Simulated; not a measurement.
According to DFT-r²SCAN with PAW potentials, BN in the zinc blende structure (F-43m) relaxes to a = 3.609 Å. B has 4 nearest neighbours from 1.56 Å (tetrahedral); N has 4 nearest neighbours from 1.56 Å (tetrahedral). Its formation energy from the elements is -1.31 eV/atom, with no fitted shifts.

The Kohn–Sham gap is 4.99 eV (indirect). The valence maximum lies at Γ and the conduction minimum at X (3 equivalent valleys). The screened hybrid HSE06 puts the gap at 5.79 eV. The electron mass is 0.29, 0.29, 0.87 mₑ (principal values).

The bulk modulus is 391 GPa. The relaxed-ion elastic constants in GPa are C11 = 824, C12 = 175, C44 = 467. The elastic constants imply a Debye temperature near 1940 K. Perturbation theory gives ε∞ = 4.46. Letting the ions move raises it to ε0 = 6.94. Born charges are B +1.98, N -1.98 e. The phonon dispersion is stable (no imaginary branch). Without the LO–TO term the highest mode at Γ lies at 1042 cm^-1. Bader charges are B +2.25, N -2.25 e.

Measured, for comparison: gap (eV) 6.20 [room temperature; 300 K; as given in arXiv:1206.3780] against 4.99; HSE06 5.79; a (Å) 3.593 [static lattice; 0 K; as given in Tamar Goldzak, Xiao Wang, Hong-Zhou Ye et al., The Journal of Chemical Physics (2022), arXiv:2208.04865] against 3.609; B₀ (GPa) 410 [static lattice; 0 K; as given in Daniel Mejia-Rodriguez, S. B. Trickey, Physical review. B. (2018), arXiv:1807.09216] against 391. The calculation is for a static lattice.

The cell was relaxed with r²SCAN under the symmetry of its start. The references are the lowest solids computed at this level, not always the standard phases (solids in place of the gases).

Potentials: the earlier of the program's two PAW sets. The files were generated under PBE; for other functionals the program regenerates the frozen cores, and for LDA and PBEsol the local potential too.
